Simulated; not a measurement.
# BNH4 (triplet): correlated methods under varied settings at distance B1–H4 along a hydrogen transfer = 1.350 Å

Aim: run BNH4 (triplet) at one geometry under a spread of methods and options, and see what each costs and gives.

Computed with an electronic-structure code, Gaussian basis. Level: the settings change from run to run.

8 further runs of the same task are left out: 1 for a mislabelled method, 7 that didn't finish.

## 1. What is computed

The geometry derives from fragments relaxed apart (PBE0/def2-TZVP) and kept rigid, so it is no stationary point. A hydrogen atom is moved between rigid fragments.

6 atoms, charge 0, spin multiplicity 3.

Atoms are counted from 1 here; the program's logs count them from 0.

Bond lengths: B1–H2 1.193 Å, B1–H3 1.193 Å, B1–H4 1.350 Å, H4–N5 1.158 Å, N5–H6 1.040 Å. Angles: H2–B1–H3 120.0°, H2–B1–H4 120.0°, H3–B1–H4 120.0°, B1–H4–N5 180.0°, H4–N5–H6 105.0°.

Geometry (Å):

```xyz
6

B    -1.3202    0.0351    0.0000
H    -1.9169    1.0687    0.0000
H    -1.9169   -0.9985    0.0000
H     0.0298    0.0351    0.0000
N     1.1878    0.0351    0.0000
H     1.4569   -0.9691    0.0000
```

## 2. BCCD on ROHF/cc-pVDZ

in.yaml

```yaml
crystal:
  periodic: [false, false, false]
  atoms:
    - {symbol: B, position_ang: [-1.320153, 0.035086, 0.000000]}
    - {symbol: H, position_ang: [-1.916886, 1.068657, 0.000000]}
    - {symbol: H, position_ang: [-1.916887, -0.998486, 0.000000]}
    - {symbol: H, position_ang: [0.029847, 0.035086, 0.000000]}
    - {symbol: N, position_ang: [1.187847, 0.035086, 0.000000]}
    - {symbol: H, position_ang: [1.456928, -0.969141, 0.000000]}
basis:
  gaussian: {orbitals: cc-pVDZ}
magnetization: {spin_polarized: false, initial_magnetization: 2}
correlation: {method: bccd, electrons: outside_noble_gas}
```

Command:

```console
dft run in.yaml --threads 1 --pin off --events-out ev --progress --plain --max-ram 2393MiB
```

What it wrote (excerpt; [...] marks lines left out):

```text
Functional definition: HF
  name "HF"
  cite "Fock, Z. Phys. 61, 126 (1930) doi:10.1007/BF01340294"
  parent pbe
[...]
441 factors; integrals over basis functions are off by at most 1.5e-3 eV
[...]
mean field -2211.52394126 eV, -81.2720058165 hartree, gradient 4.2e-6 eV, S^2 2.000000; 7 other end points of the search recorded, 0 dependent functions left out
[...]
determinant -2211.52394126 eV, -81.2720058165 hartree, with singles and doubles -2219.02564186 eV, -81.5476882289 hartree
determinant -2209.97933273 eV, -81.2152424999 hartree, with singles and doubles -2217.68051302 eV, -81.4982556557 hartree
determinant -2208.91937986 eV, -81.1762899505 hartree, with singles and doubles -2216.40880723 eV, -81.4515213299 hartree
2 core orbitals not correlated: weight in the atoms' cores, before any rotation towards them, 1.000 or more for the frozen orbitals, at most 0.000 for the correlated occupied ones
reference -2211.52394126 eV, -81.2720058165 hartree; 7, 5 occupied and 39, 41 virtual orbitals, 441 factors
second order -6.26591208 eV of doubles, -0.20969175 eV of singles
cycle   1  -7.50372573 eV  change   -2.0e-3 eV  update   3.8e-3
[...]
cycle   8  -7.50042003 eV  change   -3.4e-6 eV  update   9.7e-6
Total energy: -2219.02436129 eV, -81.5476411686 hartree
```

It took 2.2 s on 1 thread of Intel Xeon 6975P-C, shared host.

From the report: correlation -7.5004 eV; largest double amplitude 0.03.

## 3. CCSD(T) on UHF/6-31G*

in.yaml: that of step 2 with these lines changed.

```diff
@@ -10,4 +10,5 @@
 basis:
-  gaussian: {orbitals: cc-pVDZ}
-magnetization: {spin_polarized: false, initial_magnetization: 2}
-correlation: {method: bccd, electrons: outside_noble_gas}
+  gaussian: {orbitals: "6-31G*"}
+magnetization: {spin_polarized: true, initial_magnetization: 2}
+correlation: {method: ccsd_t, electrons: all}
+scf: {lower_state_search: off}
```

The command is unchanged.

What it wrote (excerpt; [...] marks lines left out):

```text
Functional definition: HF
  name "HF"
  cite "Fock, Z. Phys. 61, 126 (1930) doi:10.1007/BF01340294"
  parent pbe
[...]
403 factors; integrals over basis functions are off by at most 8.7e-4 eV
[...]
mean field -2211.57315620 eV, -81.2738144321 hartree, gradient 3.1e-6 eV, S^2 2.033178; 0 other end points of the search recorded, 0 dependent functions left out
reference -2211.57315620 eV, -81.2738144321 hartree; 9, 7 occupied and 29, 31 virtual orbitals, 403 factors
second order -5.53736748 eV of doubles, -0.00000000 eV of singles
cycle   1  -6.21625114 eV  change   -6.8e-1 eV  update   6.1e-2
[...]
cycle  10  -6.52862720 eV  change    6.4e-6 eV  update   1.5e-5
perturbative correction -0.12310174 eV, -0.0045239054 hartree
Total energy: -2218.22488513 eV, -81.5182609618 hartree
Checks for a lower state left out: stability, starts, cluster_reference, orbital_swaps, neighbouring_geometries, increment
```

Wall time 0.6 s (1 thread of Intel Xeon 6975P-C, shared host).

From the report: ⟨S²⟩ of the determinant 2.033 (pure triplet: 2.00); correlation -6.6517 eV; T1 0.013; largest double amplitude 0.04.

## 4. MP2 on UHF/def2-mTZVP

in.yaml: that of step 3 with these lines changed.

```diff
@@ -10,5 +10,5 @@
 basis:
-  gaussian: {orbitals: "6-31G*"}
+  gaussian: {orbitals: def2-mTZVP}
 magnetization: {spin_polarized: true, initial_magnetization: 2}
-correlation: {method: ccsd_t, electrons: all}
+correlation: {method: mp2, electrons: outside_noble_gas}
 scf: {lower_state_search: off}
```

Launched as before.

What it wrote (excerpt; [...] marks lines left out):

```text
Functional definition: HF
  name "HF"
  cite "Fock, Z. Phys. 61, 126 (1930) doi:10.1007/BF01340294"
  parent pbe
[...]
474 factors; integrals over basis functions are off by at most 1.2e-3 eV
[...]
mean field -2212.26916927 eV, -81.2993924408 hartree, gradient 3.6e-6 eV, S^2 2.035487; 0 other end points of the search recorded, 0 dependent functions left out
2 core orbitals not correlated: weight in the atoms' cores, before any rotation towards them, 1.000 or more for the frozen orbitals, at most 0.000 for the correlated occupied ones
reference -2212.26916927 eV, -81.2993924408 hartree; 7, 5 occupied and 41, 43 virtual orbitals, 474 factors
second order -5.59749815 eV of doubles, -0.00000000 eV of singles
Total energy: -2217.86666742 eV, -81.5050967038 hartree
Checks for a lower state left out: stability, starts, cluster_reference, orbital_swaps, neighbouring_geometries, increment
```

It took 0.21 s on 1 thread of Intel Xeon 6975P-C, shared host.

From the report: ⟨S²⟩ of the determinant 2.035 (pure triplet: 2.00).

## 5. The runs in one table

Where basis and cores are those of an earlier UCCSDT(Q)/cc-pVDZ run (-2219.2169 eV), and the state is the same kind, the miss against it is given.

| level | correlated | functions | energy (eV) | from UCCSDT(Q) (meV) | time |
| --- | --- | --- | --- | --- | --- |
| BCCD on ROHF/cc-pVDZ | outside noble gas | 48 | -2219.0244 | 192.5 | 2.2 s |
| CCSD(T) on UHF/6-31G* | all | 38 | -2218.2249 |  | 0.6 s |
| MP2 on UHF/def2-mTZVP | outside noble gas | 50 | -2217.8667 |  | 0.21 s |

## 6. What came out

```
quantity                          value
    runs                              3
quickest  MP2 on UHF/def2-mTZVP, 0.21 s
 slowest    BCCD on ROHF/cc-pVDZ, 2.2 s
```

In words: Total energies in different bases, with other cores or another treatment of relativity can't be set against each other. BCCD on ROHF/cc-pVDZ took 10 times as long as MP2 on UHF/def2-mTZVP; the jobs differ in more than the method.
